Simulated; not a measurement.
CdGeAs2:
```yaml
crystal:
  lattice:
    - [-2.93694, 2.93694, 5.61282]
    - [2.93694, -2.93694, 5.61282]
    - [2.93694, 2.93694, -5.61282]
  atoms:
    - { symbol: Cd, position: [0.25000, 0.75000, 0.50000] }
    - { symbol: Cd, position: [0.50000, 0.50000, 0.00000] }
    - { symbol: Ge, position: [0.00000, 0.00000, 0.00000] }
    - { symbol: Ge, position: [0.75000, 0.25000, 0.50000] }
    - { symbol: As, position: [0.87500, 0.35103, 0.97603] }
    - { symbol: As, position: [0.64897, 0.62500, 0.52397] }
    - { symbol: As, position: [0.37500, 0.89897, 0.02397] }
    - { symbol: As, position: [0.10103, 0.12500, 0.47603] }
```

Relaxed with LDA.

Question: Decompose the optical modes at the zone centre into irreducible representations, and say which are infrared and Raman allowed.

Answer: Point group -42m: Γ_opt = A1 + 2A2 + 3B1 + 3B2 + 6E. Infrared: B2, E. Raman: A1, B1, B2, E.

Question: Assign frequencies (DFPT, LDA (plane waves, PAW)).

Answer: E 44, B2 70, B1 72, E 90, E 158, A2 187, B1 190, A1 191, A2 203, E 204, B2 206, E 252, B1 252, B2 263, E 264 cm⁻¹.

Subscripts of B labels follow the axes of the standard setting.

Space group I-42d (chalcopyrite). The cell was relaxed with LDA under the symmetry of its start; of distortions, only those at the zone centre were tested. The measured gap is 0.57 eV (direct; temperature not stated; as given in Sergey N. Rashkeev, Sukit Limpijumnong, Walter R. L. Lambrecht, Physical review. B, Condensed matter (1999), arXiv:cond-mat/9809378), which this level misses. As this level gives no gap, phonon frequencies hold no LO–TO term and depend on the k-mesh and smearing (Fermi–Dirac, 0.1 eV here).

Potentials: the later of the program's two PAW sets.
